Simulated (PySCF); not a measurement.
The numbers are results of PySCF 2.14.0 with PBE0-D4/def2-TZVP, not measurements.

```python
import json, numpy as np
from pyscf import gto, dft
from fastk import lowrank_exchange
atoms = """
F      1.200769    -0.526211     0.014657
B     -0.000005    -0.000003     0.000021
F     -1.056069    -0.776867    -0.012873
F     -0.144697     1.303080    -0.001803
"""
def scf(charge, spin, dm0=None):
    mol = gto.M(atom=atoms, basis='def2-tzvp', ecp={}, charge=charge, spin=spin, verbose=4, max_memory=5040)
    mf = dft.KS(mol, xc='pbe0').density_fit(auxbasis="def2-universal-jkfit")
    mf.disp = 'd4'
    mf.grids.level = 3
    mf.conv_tol = 1e-8
    mf.max_cycle = 60
    mf.kernel(dm0)
    if not mf.converged:
        mf = mf.newton().run(mf.mo_coeff, mf.mo_occ).undo_soscf()
    return mf
mf = scf(0, 0)
lowrank_exchange(mf)  # same exchange matrices as the stock routine, built faster for response steps
e, occ = np.ravel(mf.mo_energy), np.ravel(mf.mo_occ)
ev = 27.211386245988
occupied, empty = np.sort(e[occ > 0]) * ev, np.sort(e[occ == 0]) * ev
print("highest occupied levels (eV):", np.round(occupied[-6:], 3))
print("lowest empty levels (eV):", np.round(empty[:6], 3))
res = dict(converged=bool(mf.converged), energy=mf.e_tot, dispersion=float(mf.get_dispersion()) if mf.do_disp() else 0.0, nlc=bool(mf.do_nlc()), nao=mf.mol.nao, cycles=mf.cycles,
           occupied=occupied[-8:].tolist(), empty=empty[:8].tolist(), dipole=mf.dip_moment().tolist(), s2=float(mf.spin_square()[0]),
           mulliken=mf.mulliken_pop(verbose=3)[1].tolist(), meta_lowdin=mf.mulliken_meta(verbose=3)[1].tolist())
mf.grids = dft.gen_grid.Grids(mf.mol).set(level=1).build()  # coarser grid for the response steps
for singlet, n in ((True, 6), (False, 3)):
    td = mf.TDA(); td.singlet = singlet; td.nstates = n; td.conv_tol = 1e-4; td.kernel(); td.analyze(verbose=3)
    res["singlets" if singlet else "triplets"] = dict(e=(td.e * ev).tolist(), converged=np.ravel(td.converged).tolist(), f=td.oscillator_strength().tolist() if singlet else None)
json.dump(res, open("result.json", "w"))
```

Output (fastk is a local helper that only speeds up exchange builds; the second block of atomic charges is the meta-Löwdin one):

```
nuclear repulsion = 111.113811533531
number of shells = 44
number of NR pGTOs = 184
number of NR cGTOs = 124
basis = def2-tzvp
ecp = {}

******** <class 'pyscf.df.df_jk.DFRKS'> ********
method = DFRKS
initial guess = minao
damping factor = 0
level_shift factor = 0
DIIS = <class 'pyscf.scf.diis.CDIIS'>
diis_start_cycle = 1
diis_space = 8
diis_damp = 0
SCF conv_tol = 1e-08
SCF conv_tol_grad = None
SCF max_cycles = 60
direct_scf = False
XC library pyscf.dft.libxc version 7.1.2
    S. Lehtola, C. Steigemann, M. J. T. Oliveira, and M. A. L. Marques,  SoftwareX 7, 1–5 (2018)
XC functionals = pbe0
    C. Adamo and V. Barone,  J. Chem. Phys. 110, 6158 (1999)
    M. Ernzerhof and G. E. Scuseria,  J. Chem. Phys. 110, 5029 (1999)
radial grids:
    Treutler-Ahlrichs [JCP 102, 346 (1995); DOI:10.1063/1.469408] (M4) radial grids

becke partition: Becke, JCP 88, 2547 (1988); DOI:10.1063/1.454033
grids dens level: 3
symmetrized grids: False
small_rho_cutoff = 0
Initial guess from minao.
tot grids = 56832
******** <class 'pyscf.df.df.DF'> ********
auxbasis = def2-universal-jkfit
Calc dispersion correction with DFTD4.
Parameters: xc=pbe0, atm=True
init E= -324.781985319645
  HOMO = -0.509107692605912  LUMO = -0.00918026920622932  gap/eV = 13.60372
cycle= 1 E= -324.310784869086  delta_E= 0.471  |g|= 0.732  |ddm|= 1.72
  HOMO = -0.364978163226649  LUMO = 0.0179533281409057  gap/eV = 10.42010
cycle= 2 E= -324.244727853188  delta_E= 0.0661  |g|= 1.03  |ddm|= 0.667
  HOMO = -0.450059033678517  LUMO = 0.0160857914237184  gap/eV = 12.68445
cycle= 3 E= -324.390886326746  delta_E= -0.146  |g|= 0.014  |ddm|= 0.368
  HOMO = -0.448064015053372  LUMO = 0.0173181148880197  gap/eV = 12.66369
cycle= 4 E= -324.390912273292  delta_E= -2.59e-05  |g|= 0.00565  |ddm|= 0.012
  HOMO = -0.449106840675672  LUMO = 0.0168778396864269  gap/eV = 12.68009
cycle= 5 E= -324.39091710368  delta_E= -4.83e-06  |g|= 0.000447  |ddm|= 0.00372
  HOMO = -0.449075266465407  LUMO = 0.016916153308611  gap/eV = 12.68027
cycle= 6 E= -324.390917150272  delta_E= -4.66e-08  |g|= 6.26e-05  |ddm|= 0.000424
  HOMO = -0.449083498117094  LUMO = 0.0169116802216425  gap/eV = 12.68037
cycle= 7 E= -324.390917151124  delta_E= -8.51e-10  |g|= 5.75e-06  |ddm|= 4.78e-05
  HOMO = -0.44908188480284  LUMO = 0.0169121480480064  gap/eV = 12.68034
Extra cycle  E= -324.390917151126  delta_E= -2.16e-12  |g|= 6.14e-06  |ddm|= 4.81e-06
converged SCF energy = -324.390917151126
highest occupied levels (eV): [-15.124 -13.322 -13.322 -13.088 -13.088 -12.22 ]
lowest empty levels (eV): [0.46  0.781 3.05  3.05  3.533 6.542]
Calc dispersion correction with DFTD4.
Parameters: xc=pbe0, atm=True
Dipole moment(X, Y, Z, Debye): -0.00003, -0.00002,  0.00012
 ** Mulliken atomic charges  **
charge of    0F =     -0.21512
charge of    1B =      0.64530
charge of    2F =     -0.21509
charge of    3F =     -0.21510
 ** Mulliken atomic charges  **
charge of    0F =     -0.28754
charge of    1B =      0.86261
charge of    2F =     -0.28754
charge of    3F =     -0.28753
tot grids = 21080

******** <class 'pyscf.tdscf.rks.TDA'> for <class 'pyscf.df.df_jk.DFRKS'> ********
nstates = 6 singlet
deg_eia_thresh = 1.000e-03
wfnsym = None
conv_tol = 0.0001
eigh lindep = 1e-12
eigh level_shift = 0
eigh max_cycle = 100

Excitation energies (eV)
[10.76559101 11.02593192 11.84400991 11.84403907 11.8597229  11.85980978]

** Singlet excitation energies and oscillator strengths **
Excited State   1:     10.76559 eV    115.17 nm  f=0.0000
Excited State   2:     11.02593 eV    112.45 nm  f=0.0000
Excited State   3:     11.84401 eV    104.68 nm  f=0.0000
Excited State   4:     11.84404 eV    104.68 nm  f=0.0000
Excited State   5:     11.85972 eV    104.54 nm  f=0.0000
Excited State   6:     11.85981 eV    104.54 nm  f=0.0000

******** <class 'pyscf.tdscf.rks.TDA'> for <class 'pyscf.df.df_jk.DFRKS'> ********
nstates = 3 triplet
deg_eia_thresh = 1.000e-03
wfnsym = None
conv_tol = 0.0001
eigh lindep = 1e-12
eigh level_shift = 0
eigh max_cycle = 100

Excitation energies (eV)
[10.50473921 10.79354319 11.03277202]

** Triplet excitation energies and oscillator strengths **
Excited State   1:     10.50474 eV    118.03 nm  f=0.0000
Excited State   2:     10.79354 eV    114.87 nm  f=0.0000
Excited State   3:     11.03277 eV    112.38 nm  f=0.0000
```

Cost: around 40 core-seconds (rough).
